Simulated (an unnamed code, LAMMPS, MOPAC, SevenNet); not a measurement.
**Ladder of methods for the Voigt–Reuss–Hill shear modulus of rutile SnO2**

Reference value: 102 GPa (measured, temperature not stated, no zero-point or thermal correction, Hill average of measured single-crystal constants; as tabulated in Oses et al. (2018), arXiv:1811.08464).

Task: What do ionic model woodley1999, PM7 semi-empirical Hartree-Fock (MOPAC), SevenNet-0, LDA, PBE, PBEsol, r²SCAN, HSE06, PBE0 give, and how far is each from the reference?

Result: 
```csv
level (code),value (GPa),cell (Å³/atom),difference (%)
"ionic model woodley1999 (rigid ions, LAMMPS)",172,11.91,+69
PM7 semi-empirical Hartree-Fock (MOPAC),63.5,11.47,-38
SevenNet-0,77.3,12.60,-24
LDA (unnamed code),92.6,11.86,-9.2
PBE (unnamed code),84.3,12.58,-17.4
PBEsol (unnamed code),88.2,12.18,-13.5
r²SCAN (unnamed code),98.3,12.09,-3.6
HSE06 (unnamed code),101,12.02,-1.0
PBE0 (unnamed code),101,12.01,-1.0
```

The reference's temperature isn't stated, so close values are not ranked against it. Off by more than 25 %, or 35 % on the side where a correction would as a rule narrow the miss (bounds picked here): ionic model woodley1999 (+69 %), PM7 semi-empirical Hartree-Fock (MOPAC) (-38 %).

The reference isn't brought to a static lattice, while the calculations are for one, so the differences are not the levels' errors alone. A static lattice is as a rule stiffer than a warm one, by over a tenth in soft solids.  PM7 semi-empirical Hartree-Fock (MOPAC): the method was fitted mainly to molecules. PM7 semi-empirical Hartree-Fock (MOPAC): the run uses a supercell at the zone centre in place of a k mesh. Each level is taken at its own relaxed cell. Cutoffs differ between the levels. The unnamed code's density-functional and Hartree–Fock values are scalar-relativistic unless marked +SOC, with PAW data made under PBE.

Empirical potentials (ionic model woodley1999) are fitted to chosen data: where that held the value shown, agreement is built in, and what lay outside the fit can be far off. Machine-learned potentials (SevenNet-0) are trained on DFT data: a solid inside that data is no test of them.

Differences are worked out from the printed values.

The unnamed code is a first-principles code.
